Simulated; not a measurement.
Results of HSE06 (PAW) for rock-salt ScN.

Settings: plane-wave cutoff 460 eV, 10×10×10 k mesh, Fermi–Dirac smearing 0.01 eV, scalar-relativistic PAW data made under PBE.

Properties against volume:

| V (Å³/atom) | P (GPa) | direct gap at Γ (eV) | smallest gap on the k mesh (eV) |
|---|---|---|---|
| 10.744 | 12.22 | 3.833 | 0.795 |
| 11.027 | 5.67 | 3.795 | 0.853 |
| 11.246 | 1.14 | 3.764 | 0.895 |
| 11.592 | -5.19 | 3.714 | 0.953 |
| 11.875 | -9.67 | 3.671 | 0.996 |

The fundamental gap (0.91 eV at the equilibrium volume, on the SCF mesh) lies elsewhere than Γ–Γ.

Measured, for comparison: band gap 0.9 ± 0.1 eV (temperature not stated, not corrected to a static lattice, indirect Γ-X, our sources range from 0.90 to 1.30; as tabulated in Qteish et al. (2006), arXiv:cond-mat/0611435).
